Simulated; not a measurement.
In DFT-PBE with PAW potentials, CaSe in the rock salt structure (Fm-3m) relaxes to a = 5.958 Å. Ca has 6 nearest neighbours from 2.98 Å (octahedral); Se has 6 nearest neighbours from 2.98 Å (octahedral). Against the elements it lies at -2.03 eV/atom, with no fitted shifts.

The Kohn–Sham gap is 2.08 eV (indirect). The valence maximum lies at Γ and the conduction minimum at X (3 equivalent valleys). The electron mass is 0.29, 0.29, 1.4 mₑ (principal values).

The bulk modulus is 47.8 GPa.

Measured, for comparison: gap (eV) 3.85 [indirect; temperature not stated; as given in arXiv:2211.14644] against 2.08 (no spin–orbit coupling); a (Å) 5.916 [room temperature; as given in M J Lucero, T M Henderson, G E Scuseria, Journal of Physics Condensed Matter (2012), arXiv:1111.4515] against 5.958; B₀ (GPa) 51.0 [temperature not stated; as given in S. C. Rakesh Roshan, N. Yedukondalu, Rajmohan Muthaiah et al., ACS Applied Energy Materials (2021), arXiv:2110.13857] against 47.8. The calculation is for a static lattice.

The cell was relaxed with PBE under the symmetry of its start. The references are the lowest solids computed at this level, not always the standard phases. Spin–orbit coupling is left out wherever it is not named.

Potentials: the later of the program's two PAW sets.
